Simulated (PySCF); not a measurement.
# singlet [H2O]2+: levels of theory compared

Wanted: a comparison of 6 runs (B2PLYP/6-31G*, B3LYP/6-31G*, PBE0/6-31G*, wB97X-V/6-31G*, CCSDTQ/6-31G*, NEVPT2(2,2)/6-31G*) of singlet [H2O]2+. 

The results are computed with PySCF 2.14.0.

4 further runs of the same task are left out: 1 that didn't finish, 3 set aside as unsound or not needed.

## 1. The system as given

[H2O]2+: 3 atoms, total charge +2, spin state singlet. As SMILES of the parent species, `[OH2+]`. The shape is that of a GFN2-xTB optimisation. That shape belongs to the parent species and isn't relaxed for this state.

Bond lengths: O1–H2 1.005 Å, O1–H3 1.005 Å. Angles: H2–O1–H3 120.7°.

## 2. A single-point energy at B2PLYP/6-31G(d) (spherical functions) (run 1)

job.py reads:

```python
from pyscf import gto, dft, mp

molecule = gto.Mole()
molecule.atom = 'O -0.257730 0.170410 -0.119700; H 0.490020 0.658280 0.340630; H -0.232290 -0.828700 -0.220940'
molecule.charge = 2
molecule.max_memory = 1860
molecule.basis = '6-31g*'
molecule.verbose = 3
molecule.build()

mf = dft.RKS(molecule)
mf.xc = '0.53*HF + 0.47*B88, 0.73*LYP'
mf.grids.level = 5
mf.conv_tol = 1e-10
mf.kernel()
if not mf.converged:
    mf = mf.newton().run(mf.mo_coeff, mf.mo_occ)

pt = mp.MP2(mf, frozen=1).run()
e_tot = mf.e_tot + 0.27 * pt.e_corr
print('PT2 part  %.8f' % (0.27 * pt.e_corr))
print(f'total energy: {e_tot:.8f} hartree')
```

Run with:

```console
$ OMP_NUM_THREADS=1 python job.py
```

What it wrote:

```text
converged SCF energy = -74.8024043575866
E(RMP2) = -74.9361629565536  E_corr = -0.133758598967045
E(SCS-RMP2) = -74.9433225950209  E_corr = -0.140918237434292
PT2 part  -0.03611482
total energy: -74.83851918 hartree
```

Wall time 1.6 s (1 thread of Arm Neoverse V1, shared host); peak memory 0.17 GiB.

## 3. The energy at B3LYP/6-31G(d) (spherical functions) (run 2)

input.py reads:

```python
from pyscf import gto, dft

system = gto.M(
    atom='''
O       -0.257730       0.170410      -0.119700
H        0.490020       0.658280       0.340630
H       -0.232290      -0.828700      -0.220940
''',
    charge=2,
    max_memory=1860,
    basis='6-31g*',
    verbose=4,
)

mf = dft.RKS(system)
mf.xc = 'b3lyp'
mf.conv_tol = 1e-10
mf.grids.level = 5
mf.kernel()
if not mf.converged:
    mf = mf.newton().run(mf.mo_coeff, mf.mo_occ)

e_tot = mf.e_tot
print('Final energy', e_tot)
```

Run with:

```console
$ OMP_NUM_THREADS=1 python input.py
```

What it wrote:

```text
PySCF version 2.14.0

[INPUT] num. atoms = 3
[INPUT] num. electrons = 8
[INPUT] charge = 2
[INPUT] spin (= nelec alpha-beta = 2S) = 0
[INPUT] symmetry False subgroup None
[INPUT] Mole.unit = angstrom
[INPUT] Symbol           X                Y                Z      unit          X                Y                Z       unit  Magmom
[INPUT]  1 O     -0.257730000000   0.170410000000  -0.119700000000 AA   -0.487039114084   0.322028228887  -0.226200217110 Bohr   0.0
[INPUT]  2 H      0.490020000000   0.658280000000   0.340630000000 AA    0.926003595559   1.243968913279   0.643697409811 Bohr   0.0
[INPUT]  3 H     -0.232290000000  -0.828700000000  -0.220940000000 AA   -0.438964481475  -1.566016039427  -0.417516089961 Bohr   0.0

[... 54 lines left out ...]
converged SCF energy = -74.8985922446731
Final energy -74.89859224467311
```

It took 1.4 s on 1 thread of Arm Neoverse V1, shared host; peak memory 0.17 GiB.

## 4. The energy at PBE0/6-31G(d) (spherical functions) (run 3)

calc.py reads:

```python
from pyscf import gto, dft

mol = gto.M(
    atom='''
O   -0.257730   0.170410  -0.119700
H    0.490020   0.658280   0.340630
H   -0.232290  -0.828700  -0.220940
''',
    verbose=4,
    basis='6-31g*',
    spin=0,
    charge=2,
    max_memory=1860,
)

mf = dft.RKS(mol, xc='pbe0')
mf.grids.level = 5
mf.conv_tol = 1e-10
mf.kernel()
if not mf.converged:
    mf = mf.newton().run(mf.mo_coeff, mf.mo_occ)

e_tot = mf.e_tot
print('E = %.10f Eh' % e_tot)
```

Run with:

```console
$ OMP_NUM_THREADS=1 python calc.py
```

What it wrote:

```text
PySCF version 2.14.0

[INPUT] num. atoms = 3
[INPUT] num. electrons = 8
[INPUT] charge = 2
[INPUT] spin (= nelec alpha-beta = 2S) = 0
[INPUT] symmetry False subgroup None
[INPUT] Mole.unit = angstrom
[INPUT] Symbol           X                Y                Z      unit          X                Y                Z       unit  Magmom
[INPUT]  1 O     -0.257730000000   0.170410000000  -0.119700000000 AA   -0.487039114084   0.322028228887  -0.226200217110 Bohr   0.0
[INPUT]  2 H      0.490020000000   0.658280000000   0.340630000000 AA    0.926003595559   1.243968913279   0.643697409811 Bohr   0.0
[INPUT]  3 H     -0.232290000000  -0.828700000000  -0.220940000000 AA   -0.438964481475  -1.566016039427  -0.417516089961 Bohr   0.0

nuclear repulsion = 8.73173348138307
number of shells = 10
number of NR pGTOs = 35
number of NR cGTOs = 18
basis = 6-31g*
ecp = {}

******** <class 'pyscf.dft.rks.RKS'> ********
method = RKS
initial guess = minao
damping factor = 0
level_shift factor = 0
DIIS = <class 'pyscf.scf.diis.CDIIS'>
diis_start_cycle = 1
diis_space = 8
diis_damp = 0
SCF conv_tol = 1e-10
SCF conv_tol_grad = None
SCF max_cycles = 50
direct_scf = True
direct_scf_tol = 1e-13
XC library pyscf.dft.libxc version 7.0.0
    S. Lehtola, C. Steigemann, M. J.T. Oliveira, and M. A.L. Marques.,  SoftwareX 7, 1–5 (2018)
XC functionals = pbe0
radial grids:
    Treutler-Ahlrichs [JCP 102, 346 (1995); DOI:10.1063/1.469408] (M4) radial grids

becke partition: Becke, JCP 88, 2547 (1988); DOI:10.1063/1.454033
pruning grids: <function nwchem_prune>
grids dens level: 5
symmetrized grids: False
atomic radii adjust function: <function treutler_atomic_radii_adjust>
small_rho_cutoff = 0
Set gradient conv threshold to 1e-05
Initial guess from minao.
tot grids = 90064
init E= -76.1865962990276
  HOMO = -0.474588729330902  LUMO = -0.41885329908821  gap/eV = 1.51664
cycle= 1 E= -74.6936266430916  delta_E= 1.49  |g|= 0.751  |ddm|= 1.43
  HOMO = -1.58162102822139  LUMO = -1.43799065045283  gap/eV = 3.90838
cycle= 2 E= -74.7650554180516  delta_E= -0.0714  |g|= 0.505  |ddm|= 0.821
  HOMO = -1.38074163686964  LUMO = -1.22508223470967  gap/eV = 4.23571
cycle= 3 E= -74.8174176809483  delta_E= -0.0524  |g|= 0.0176  |ddm|= 0.34
  HOMO = -1.38311505858322  LUMO = -1.22360576174977  gap/eV = 4.34047
cycle= 4 E= -74.8174798866701  delta_E= -6.22e-05  |g|= 0.00268  |ddm|= 0.0126
  HOMO = -1.38218033498823  LUMO = -1.22300426422667  gap/eV = 4.33140
cycle= 5 E= -74.8174812772131  delta_E= -1.39e-06  |g|= 5.04e-05  |ddm|= 0.00152
  HOMO = -1.38219031487893  LUMO = -1.22301605629014  gap/eV = 4.33135
cycle= 6 E= -74.8174812781573  delta_E= -9.44e-10  |g|= 5.07e-06  |ddm|= 5.97e-05
  HOMO = -1.38218985468148  LUMO = -1.22301483838002  gap/eV = 4.33137
cycle= 7 E= -74.8174812781655  delta_E= -8.26e-12  |g|= 1.82e-07  |ddm|= 5.11e-06
  HOMO = -1.38218990276209  LUMO = -1.22301486957832  gap/eV = 4.33137
Extra cycle  E= -74.8174812781654  delta_E= 1.14e-13  |g|= 6.52e-08  |ddm|= 2.68e-07
converged SCF energy = -74.8174812781654
E = -74.8174812782 Eh
```

Run time: 1.4 s. Hardware: 1 thread of Arm Neoverse V1, shared host; peak memory 0.16 GiB.

Runs 4 to 5 aren't shown in full; the table further down has their settings and results.

## 5. A single-point energy at NEVPT2(2,2)/6-31G(d) (spherical functions) (run 6)

run.py reads:

```python
import numpy
from pyscf import gto, scf, mp, mcscf, mrpt

molecule = gto.M(
    atom='''
O       -0.257730       0.170410      -0.119700
H        0.490020       0.658280       0.340630
H       -0.232290      -0.828700      -0.220940
''',
    max_memory=1860,
    basis='6-31g*',
    verbose=4,
    charge=2,
)

mf = scf.RHF(molecule)
mf.conv_tol = 1e-10
mf.kernel()
if not mf.converged:
    mf = mf.newton().run(mf.mo_coeff, mf.mo_occ)

pt = mp.MP2(scf.addons.convert_to_uhf(mf)).run()
noons, natorbs = mcscf.addons.make_natural_orbitals(pt)
print('natural occupations', numpy.round(noons[:40], 4))
cas = mcscf.CASSCF(mf, 2, 2)
cas.fix_spin_(ss=0.0)
cas.natorb = True
cas.kernel(natorbs)
e_pt2 = mrpt.NEVPT(cas).kernel()
energy = cas.e_tot + e_pt2
print('E = %.10f Eh' % energy)
```

Run with:

```console
$ OMP_NUM_THREADS=1 python run.py
```

What it wrote:

```text
PySCF version 2.14.0

[INPUT] num. atoms = 3
[INPUT] num. electrons = 8
[INPUT] charge = 2
[INPUT] spin (= nelec alpha-beta = 2S) = 0
[INPUT] symmetry False subgroup None
[INPUT] Mole.unit = angstrom
[INPUT] Symbol           X                Y                Z      unit          X                Y                Z       unit  Magmom
[INPUT]  1 O     -0.257730000000   0.170410000000  -0.119700000000 AA   -0.487039114084   0.322028228887  -0.226200217110 Bohr   0.0
[INPUT]  2 H      0.490020000000   0.658280000000   0.340630000000 AA    0.926003595559   1.243968913279   0.643697409811 Bohr   0.0
[INPUT]  3 H     -0.232290000000  -0.828700000000  -0.220940000000 AA   -0.438964481475  -1.566016039427  -0.417516089961 Bohr   0.0

[... 42 lines left out ...]
converged SCF energy = -74.5963109167566
[... 33 lines left out ...]
sorting_mo_energy = False
[... 18 lines left out ...]
1-step CASSCF converged in   2 macro ( 15 JK   5 micro) steps
[... 2 lines left out ...]
Natural orbital (expansion on meta-Lowdin AOs) in CAS space
[... 10 lines left out ...]
CASSCF energy = -74.6089124777884
[... 2 lines left out ...]
******** <class 'pyscf.mrpt.nevpt2.NEVPT'> ********
NEVPT2 (1e+1e, 2o), ncore = 3, nvir = 13
root = 0
Natural occ [1.98962054 0.01037946]
Natural orbital (expansion on meta-Lowdin AOs) in CAS space
               #1        #2
0 O 1s          -0.00000  -0.00000
0 O 2s          -0.00003   0.00002
0 O 3s           0.00000  -0.00001
[... 14 lines of this table left out ...]
2 H 2s          -0.08985  -0.13543
<CAS-nat-orb|mo-hf>  4      3       -0.99998608
<CAS-nat-orb|mo-hf>  5      7       -0.74852105
<CAS-nat-orb|mo-hf>  5      9        0.40923904
<CAS-nat-orb|mo-hf>  5      12      -0.52113135
Sr    (-1)',   E = -0.00000000000153
Si    (+1)',   E = -0.00000000000821
Sijrs (0)  ,   E = -0.04629418561932
Sijr  (+1) ,   E = -0.00129376466430
Srsi  (-1) ,   E = -0.01881556162793
Srs   (-2) ,   E = -0.00602610035051
Sij   (+2) ,   E = -0.00080056759176
Sir   (0)' ,   E = -0.02821073680521
Nevpt2 Energy = -0.101440916668758
E = -74.7103533945 Eh
```

It took 1 s on 1 thread of Arm Neoverse V1, shared host; peak memory 0.12 GiB.

## 6. All runs side by side

| run | level | frozen core orbitals | nlc grid | energy (Eh) | HOMO energy (eV) | LUMO energy (eV) | HOMO–LUMO gap (eV) | wall time |
| --- | --- | --- | --- | --- | --- | --- | --- | --- |
| 1 | B2PLYP/6-31G* (spherical functions) | 1 | – | -74.838519 | -39.88 | -30.20 | 9.68 | 1.6 s |
| 2 | B3LYP/6-31G* (spherical functions) | – | – | -74.898592 | -37.28 | -33.77 | 3.51 | 1.4 s |
| 3 | PBE0/6-31G* (spherical functions) | – | – | -74.817481 | -37.61 | -33.28 | 4.33 | 1.4 s |
| 4 | wB97X-V/6-31G* (spherical functions) | – | 1 | -74.879123 | -40.25 | -30.36 | 9.89 | 5.1 s |
| 5 | CCSDTQ/6-31G* (spherical functions) | 1 | – | -74.738789 | -43.52 | -25.26 | 18.26 | 90 s |
| 6 | NEVPT2(2,2)/6-31G* (spherical functions) | – | – | -74.710353 | -43.52 | -25.26 | 18.26 | 1 s |

## 7. Summary of results

| quantity | value |
| --- | --- |
| run 6: total energy | -74.71035 Eh |
| run 6: HOMO energy (Hartree–Fock orbitals) | -43.52 eV |
| run 6: LUMO energy (Hartree–Fock orbitals) | -25.26 eV |
| run 6: HOMO–LUMO gap (Hartree–Fock orbitals) | 18.26 eV |

In words: Over runs 1, 2, 3, 4 the HOMO–LUMO gap runs from 3.51 eV (B3LYP/6-31G*) to 9.89 eV (wB97X-V/6-31G*). Totals of different functionals can't be ranked against each other. All runs together took 1.7 min, the longest 90 s.
